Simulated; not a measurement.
# AlMe2(PH2) (C2H8AlP): Born-Oppenheimer dynamics

Aim: follow AlMe2(PH2) (C2H8AlP) for 15 steps with a Langevin thermostat (300 K) and see how far bonds stretch and how energy moves between motion and potential.

Method: revPBE/6-31G* with D3(BJ) with three-body dispersion; program: unnamed code, Gaussian basis.

## Step 1: Structure used throughout

An earlier r2SCAN-D4/def2-SVP relaxation fixed the geometry.

12 atoms, charge 0, spin multiplicity 1.

Atoms are counted from 1 here; the program's logs count them from 0.

Bond lengths: Al1–C2 1.959 Å, Al1–C6 1.958 Å, Al1–P10 2.341 Å, C2–H3 1.105 Å, C2–H4 1.103 Å, C2–H5 1.104 Å, C6–H7 1.105 Å, C6–H8 1.106 Å, C6–H9 1.102 Å, P10–H11 1.429 Å, P10–H12 1.429 Å. Angles: C2–Al1–C6 121.8°, C2–Al1–P10 118.3°, C6–Al1–P10 119.6°, Al1–C2–H3 110.6°, Al1–C2–H4 113.2°, Al1–C2–H5 112.2°, H3–C2–H4 107.1°, H3–C2–H5 105.8°, H4–C2–H5 107.6°, Al1–C6–H7 111.1°, Al1–C6–H8 110.2°, Al1–C6–H9 114.4°, H7–C6–H8 105.7°, H7–C6–H9 107.5°, H8–C6–H9 107.4°, Al1–P10–H11 94.9°, Al1–P10–H12 95.3°, H11–P10–H12 94.9°.

## Step 2: The run

in.yaml reads:

```yaml
crystal:
  periodic: [false, false, false]
  atoms:
    - {symbol: Al, position_ang: [-0.072394, -0.086581, 0.101718]}
    - {symbol: C, position_ang: [1.880956, 0.019454, 0.200078]}
    - {symbol: H, position_ang: [2.232389, -0.229532, 1.218209]}
    - {symbol: H, position_ang: [2.273902, 1.020529, -0.043658]}
    - {symbol: H, position_ang: [2.371634, -0.705455, -0.472575]}
    - {symbol: C, position_ang: [-1.180601, 1.505503, -0.161909]}
    - {symbol: H, position_ang: [-0.922540, 2.017062, -1.106872]}
    - {symbol: H, position_ang: [-0.987382, 2.241554, 0.640106]}
    - {symbol: H, position_ang: [-2.264610, 1.309279, -0.176032]}
    - {symbol: P, position_ang: [-1.095649, -2.146574, 0.539738]}
    - {symbol: H, position_ang: [-2.062313, -2.027127, -0.506271]}
    - {symbol: H, position_ang: [-0.173400, -2.918093, -0.232542]}
basis:
  gaussian: {orbitals: "6-31G*"}
hamiltonian: {xc: {name: revPBE}, dispersion: d3bjatm}
md: {timestep: 2 fs, n_steps: 15, ensemble: nvt_langevin, temperature: 300, initial_velocities: maxwell_boltzmann, friction: 0.01, seed: 399}
scf: {omitted_lower_state_checks: [starts]}
```

The run is started by

```console
> dft run in.yaml --threads 4 --pin off --events-out ev --progress --plain --max-ram 3916MiB
```

The program printed:

```text
Functional definition: revPBE
  name "revPBE"
  cite "Zhang & Yang, Phys. Rev. Lett. 80, 890 (1998) doi:10.1103/PhysRevLett.80.890"
  cite "Perdew, Burke & Ernzerhof, Phys. Rev. Lett. 77, 3865 (1996) doi:10.1103/PhysRevLett.77.3865"
  parameter kappa = 1.245
  parameter beta = 0.06672455060314922
  exchange = pbe_x(kappa = kappa, mu = beta*pi^2/3)
  correlation = pbe_c(beta = beta)
these checks for a lower state are left out or cut short: starts
1108 factors; their error is unknown
mean field evaluation 1: about -18073.6288 eV, gradient 7.1e1 eV
mean field evaluation 2: about -18058.1039 eV, gradient 9.6e1 eV
mean field evaluation 4: about -18085.8319 eV, gradient 5.8e0 eV
mean field evaluation 8: about -18085.9610 eV, gradient 4.2e-2 eV
mean field evaluation 16: about -18085.9108 eV, gradient 6.4e-5 eV
mean field -18085.91078715 eV, -664.6449623570 hartree, gradient 6.4e-5 eV, S^2 0.000000; 0 other end points of the search recorded, 0 dependent functions left out
the calculation of the forces begins
reference -18085.91083564 eV, -664.6449641392 hartree; 24, 24 occupied and 60, 60 virtual orbitals, 1108 factors
md step     0: t =     0.00 fs  T =   275.0 K  F+E_penalty+E_count = -18086.46191412 eV  E_kin = 0.426558 eV  (25 SCF iters)
these checks for a lower state are left out or cut short: starts, cluster_reference, orbital_swaps, neighbouring_geometries, increment
1108 factors; their error is unknown
mean field -18085.77695209 eV, -664.6400440092 hartree, gradient 1.9e-5 eV, S^2 0.000000; 0 other end points of the search recorded, 0 dependent functions left out
the calculation of the forces begins
reference -18085.77700056 eV, -664.6400457906 hartree; 24, 24 occupied and 60, 60 virtual orbitals, 1108 factors
md step     1: t =     2.00 fs  T =   220.7 K  F+E_penalty+E_count = -18086.32723808 eV  E_kin = 0.342271 eV  (27 SCF iters, 3 dispersion substeps)
these checks for a lower state are left out or cut short: starts, cluster_reference, orbital_swaps, neighbouring_geometries, increment
1108 factors; their error is unknown
mean field -18085.78954225 eV, -664.6405066891 hartree, gradient 1.8e-5 eV, S^2 0.000000; 0 other end points of the search recorded, 0 dependent functions left out
the calculation of the forces begins
reference -18085.78959081 eV, -664.6405084739 hartree; 24, 24 occupied and 60, 60 virtual orbitals, 1108 factors
md step     2: t =     4.00 fs  T =   253.4 K  F+E_penalty+E_count = -18086.33871354 eV  E_kin = 0.392984 eV  (27 SCF iters, 3 dispersion substeps)
these checks for a lower state are left out or cut short: starts, cluster_reference, orbital_swaps, neighbouring_geometries, increment
1108 factors; their error is unknown
mean field evaluation 32: about -18085.7568 eV, gradient 3.5e0 eV
mean field -18085.75406123 eV, -664.6392027858 hartree, gradient 2.1e-5 eV, S^2 0.000000; 0 other end points of the search recorded, 0 dependent functions left out
the calculation of the forces begins
reference -18085.75410992 eV, -664.6392045753 hartree; 24, 24 occupied and 60, 60 virtual orbitals, 1108 factors
md step     3: t =     6.00 fs  T =   230.6 K  F+E_penalty+E_count = -18086.30206531 eV  E_kin = 0.357699 eV  (26 SCF iters, 3 dispersion substeps)
these checks for a lower state are left out or cut short: starts, cluster_reference, orbital_swaps, neighbouring_geometries, increment
1108 factors; their error is unknown
mean field -18085.69429926 eV, -664.6370065740 hartree, gradient 2.1e-5 eV, S^2 0.000000; 0 other end points of the search recorded, 0 dependent functions left out
the calculation of the forces begins
reference -18085.69434798 eV, -664.6370083642 hartree; 24, 24 occupied and 60, 60 virtual orbitals, 1108 factors
md step     4: t =     8.00 fs  T =   206.0 K  F+E_penalty+E_count = -18086.24169023 eV  E_kin = 0.319562 eV  (26 SCF iters, 3 dispersion substeps)
these checks for a lower state are left out or cut short: starts, cluster_reference, orbital_swaps, neighbouring_geometries, increment
1108 factors; their error is unknown
mean field -18085.73959697 eV, -664.6386712342 hartree, gradient 1.9e-5 eV, S^2 0.000000; 0 other end points of the search recorded, 0 dependent functions left out
the calculation of the forces begins
reference -18085.73964540 eV, -664.6386730138 hartree; 24, 24 occupied and 60, 60 virtual orbitals, 1108 factors
md step     5: t =    10.00 fs  T =   247.3 K  F+E_penalty+E_count = -18086.28676865 eV  E_kin = 0.383642 eV  (26 SCF iters, 3 dispersion substeps)
these checks for a lower state are left out or cut short: starts, cluster_reference, orbital_swaps, neighbouring_geometries, increment
1108 factors; their error is unknown
mean field -18085.69986327 eV, -664.6372110475 hartree, gradient 1.8e-5 eV, S^2 0.000000; 0 other end points of the search recorded, 0 dependent functions left out
the calculation of the forces begins
reference -18085.69991142 eV, -664.6372128169 hartree; 24, 24 occupied and 60, 60 virtual orbitals, 1108 factors
md step     6: t =    12.00 fs  T =   242.5 K  F+E_penalty+E_count = -18086.24646313 eV  E_kin = 0.376215 eV  (27 SCF iters, 3 dispersion substeps)
these checks for a lower state are left out or cut short: starts, cluster_reference, orbital_swaps, neighbouring_geometries, increment
1108 factors; their error is unknown
mean field evaluation 64: about -18085.7356 eV, gradient 7.2e-4 eV
mean field -18085.73562138 eV, -664.6385251340 hartree, gradient 1.8e-5 eV, S^2 0.000000; 0 other end points of the search recorded, 0 dependent functions left out
the calculation of the forces begins
reference -18085.73566952 eV, -664.6385269029 hartree; 24, 24 occupied and 60, 60 virtual orbitals, 1108 factors
md step     7: t =    14.00 fs  T =   257.7 K  F+E_penalty+E_count = -18086.28074424 eV  E_kin = 0.399769 eV  (27 SCF iters, 3 dispersion substeps)
these checks for a lower state are left out or cut short: starts, cluster_reference, orbital_swaps, neighbouring_geometries, increment
1108 factors; their error is unknown
mean field -18085.71919054 eV, -664.6379213115 hartree, gradient 2.0e-5 eV, S^2 0.000000; 0 other end points of the search recorded, 0 dependent functions left out
the calculation of the forces begins
reference -18085.71923893 eV, -664.6379230900 hartree; 24, 24 occupied and 60, 60 virtual orbitals, 1108 factors
md step     8: t =    16.00 fs  T =   274.1 K  F+E_penalty+E_count = -18086.26228192 eV  E_kin = 0.425085 eV  (26 SCF iters, 3 dispersion substeps)
these checks for a lower state are left out or cut short: starts, cluster_reference, orbital_swaps, neighbouring_geometries, increment
1108 factors; their error is unknown
mean field -18085.64751403 eV, -664.6352872485 hartree, gradient 2.2e-5 eV, S^2 0.000000; 0 other end points of the search recorded, 0 dependent functions left out
the calculation of the forces begins
reference -18085.64756262 eV, -664.6352890342 hartree; 24, 24 occupied and 60, 60 virtual orbitals, 1108 factors
md step     9: t =    18.00 fs  T =   258.1 K  F+E_penalty+E_count = -18086.18875879 eV  E_kin = 0.400312 eV  (26 SCF iters, 3 dispersion substeps)
these checks for a lower state are left out or cut short: starts, cluster_reference, orbital_swaps, neighbouring_geometries, increment
1108 factors; their error is unknown
mean field -18085.77423922 eV, -664.6399443132 hartree, gradient 2.0e-5 eV, S^2 0.000000; 0 other end points of the search recorded, 0 dependent functions left out
the calculation of the forces begins
reference -18085.77428770 eV, -664.6399460950 hartree; 24, 24 occupied and 60, 60 virtual orbitals, 1108 factors
md step    10: t =    20.00 fs  T =   302.3 K  F+E_penalty+E_count = -18086.31384860 eV  E_kin = 0.468889 eV  (26 SCF iters, 3 dispersion substeps)
these checks for a lower state are left out or cut short: starts, cluster_reference, orbital_swaps, neighbouring_geometries, increment
1108 factors; their error is unknown
mean field -18085.74403771 eV, -664.6388344284 hartree, gradient 2.1e-5 eV, S^2 0.000000; 0 other end points of the search recorded, 0 dependent functions left out
the calculation of the forces begins
reference -18085.74408610 eV, -664.6388362065 hartree; 24, 24 occupied and 60, 60 virtual orbitals, 1108 factors
md step    11: t =    22.00 fs  T =   266.8 K  F+E_penalty+E_count = -18086.28229187 eV  E_kin = 0.413840 eV  (26 SCF iters, 3 dispersion substeps)
these checks for a lower state are left out or cut short: starts, cluster_reference, orbital_swaps, neighbouring_geometries, increment
1108 factors; their error is unknown
mean field evaluation 96: about -18085.7387 eV, gradient 3.0e-2 eV
mean field -18085.68825794 eV, -664.6367845596 hartree, gradient 2.0e-5 eV, S^2 0.000000; 0 other end points of the search recorded, 0 dependent functions left out
the calculation of the forces begins
reference -18085.68830636 eV, -664.6367863388 hartree; 24, 24 occupied and 60, 60 virtual orbitals, 1108 factors
md step    12: t =    24.00 fs  T =   232.6 K  F+E_penalty+E_count = -18086.22449435 eV  E_kin = 0.360834 eV  (28 SCF iters, 3 dispersion substeps)
these checks for a lower state are left out or cut short: starts, cluster_reference, orbital_swaps, neighbouring_geometries, increment
1108 factors; their error is unknown
mean field -18085.69530570 eV, -664.6370435599 hartree, gradient 2.3e-5 eV, S^2 0.000000; 0 other end points of the search recorded, 0 dependent functions left out
the calculation of the forces begins
reference -18085.69535436 eV, -664.6370453481 hartree; 24, 24 occupied and 60, 60 virtual orbitals, 1108 factors
md step    13: t =    26.00 fs  T =   203.1 K  F+E_penalty+E_count = -18086.22882021 eV  E_kin = 0.315036 eV  (26 SCF iters, 3 dispersion substeps)
these checks for a lower state are left out or cut short: starts, cluster_reference, orbital_swaps, neighbouring_geometries, increment
1108 factors; their error is unknown
mean field -18085.61142570 eV, -664.6339610268 hartree, gradient 2.4e-5 eV, S^2 0.000000; 0 other end points of the search recorded, 0 dependent functions left out
the calculation of the forces begins
reference -18085.61147474 eV, -664.6339628289 hartree; 24, 24 occupied and 60, 60 virtual orbitals, 1108 factors
md step    14: t =    28.00 fs  T =   163.0 K  F+E_penalty+E_count = -18086.14254869 eV  E_kin = 0.252837 eV  (27 SCF iters, 3 dispersion substeps)
these checks for a lower state are left out or cut short: starts, cluster_reference, orbital_swaps, neighbouring_geometries, increment
1108 factors; their error is unknown
mean field -18085.61153559 eV, -664.6339650650 hartree, gradient 2.2e-5 eV, S^2 0.000000; 0 other end points of the search recorded, 0 dependent functions left out
the calculation of the forces begins
reference -18085.61158471 eV, -664.6339668704 hartree; 24, 24 occupied and 60, 60 virtual orbitals, 1108 factors
these checks for a lower state are left out or cut short: starts
1108 factors; their error is unknown
mean field -18085.61153559 eV, -664.6339650650 hartree, gradient 2.1e-5 eV, S^2 0.000000; 0 other end points of the search recorded, 0 dependent functions left out
the calculation of the forces begins
reference -18085.61158471 eV, -664.6339668704 hartree; 24, 24 occupied and 60, 60 virtual orbitals, 1108 factors
md step    15: t =    30.00 fs  T =   154.0 K  F+E_penalty+E_count = -18086.14074658 eV  E_kin = 0.238797 eV  (12 SCF iters, 3 dispersion substeps)
Total energy: -18086.14079570 eV, -664.6534150156 hartree
Atom 0 at    -0.033256    -0.116734     0.097536 Å, force     0.012210     0.727856    -0.101158 eV/Å
Atom 1 at     1.947693     0.152906     0.361905 Å, force     0.113280    -0.727548    -1.123825 eV/Å
Atom 2 at     2.100105     0.180730     1.433932 Å, force     0.259483     0.190954     0.831404 eV/Å
Atom 3 at     2.450653     1.031080    -0.108107 Å, force    -0.569491    -0.066327     0.252555 eV/Å
Atom 4 at     2.539288    -0.721743     0.002383 Å, force    -0.196706     0.068521     0.155164 eV/Å
Atom 5 at    -1.092645     1.585317    -0.136612 Å, force    -1.987088    -0.244698    -0.814269 eV/Å
Atom 6 at    -0.811026     2.292753    -0.977880 Å, force    -0.076333    -0.713827     0.594672 eV/Å
Atom 7 at    -1.162963     2.199314     0.763109 Å, force     0.636447     0.303411     0.618131 eV/Å
Atom 8 at    -2.234176     1.376680    -0.243109 Å, force     1.418691     0.000860    -0.367235 eV/Å
Atom 9 at    -1.241796    -2.211142     0.401355 Å, force    -0.530306     0.965923    -0.506699 eV/Å
Atom 10 at    -1.691933    -2.253023    -1.007566 Å, force     0.256645     0.043397     0.666007 eV/Å
Atom 11 at    -0.109715    -3.000073     0.175671 Å, force     0.663168    -0.548523    -0.204749 eV/Å
Dipole moment:     0.219656     0.127873    -0.131172 e Å
Checks for a lower state left out: starts
```

Wall time 15 s (4 threads of Arm Neoverse V1, shared host).

## Step 3: Frames and traces

Step by step, with energies from the first frame:

```
time (fs)  T (K)  potential (meV)  C6–H9 (Å)
      0.0    275              0.0      1.102
      2.0    221            134.7      1.043
      4.0    253            123.2      1.079
      6.0    231            159.8      1.149
      8.0    206            220.2      1.167
     10.0    247            175.1      1.124
     12.0    243            215.5      1.060
     14.0    258            181.2      1.057
     16.0    274            199.6      1.128
     18.0    258            273.2      1.175
     20.0    302            148.1      1.141
     22.0    267            179.6      1.063
     24.0    233            237.4      1.051
     26.0    203            233.1      1.121
     28.0    163            319.4      1.175
     30.0    154            321.2      1.165
```

Positions (Å) and forces (eV/Å) at 30.0 fs:

```xyz
12

Al   -0.033   -0.117    0.098    0.012    0.728   -0.101
C     1.948    0.153    0.362    0.113   -0.728   -1.124
H     2.100    0.181    1.434    0.259    0.191    0.831
H     2.451    1.031   -0.108   -0.569   -0.066    0.253
H     2.539   -0.722    0.002   -0.197    0.069    0.155
C    -1.093    1.585   -0.137   -1.987   -0.245   -0.814
H    -0.811    2.293   -0.978   -0.076   -0.714    0.595
H    -1.163    2.199    0.763    0.636    0.303    0.618
H    -2.234    1.377   -0.243    1.419    0.001   -0.367
P    -1.242   -2.211    0.401   -0.530    0.966   -0.507
H    -1.692   -2.253   -1.008    0.257    0.043    0.666
H    -0.110   -3.000    0.176    0.663   -0.549   -0.205
```

## Step 4: Summary of results

| quantity | value |
| --- | --- |
| length | 15 steps of 2.0 fs |
| temperature, first and last frame | 275, 154 K |
| temperature, second half | mean 232 K, from 154 to 302 K |
| swing of the potential | 321 meV |
| range of C6–H9 | 1.043 to 1.175 Å |

In words: C6–H9 swings as far as any bond, by 0.13 Å; no bond breaks. A run of 30 fs gives no averages.
